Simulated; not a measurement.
Results of PBEsol (PAW) for fcc Ni.

Settings: plane-wave cutoff 500 eV, 36×36×36 k mesh, Fermi–Dirac smearing 0.1 eV, spin-polarised with parallel moments, scalar-relativistic PAW data made under PBE.

Computed at the level's own relaxed cell.

What does this level give for the volume per atom, equilibrium lattice constant a and magnetic moment per atom (the cell's total over its atoms)?


- volume per atom: 10.40 Å³/atom
- equilibrium lattice constant a: 3.465 Å
- magnetic moment per atom (the cell's total over its atoms): 0.61 μB

The run finds no gap.

Measured, for comparison: equilibrium volume per atom 10.79 Å³/atom, lattice constant a 3.508 Å (static lattice: zero-point anharmonic expansion removed; as tabulated in Mejia-Rodriguez and Trickey (2018), arXiv:1807.09216). Computed less measured: equilibrium volume per atom -3.6 %, lattice constant a -1.2 %.

Note: the magnetic order was assumed, not searched for or taken from measurement.

Moments are spin moments.

Computed values are for the static lattice.
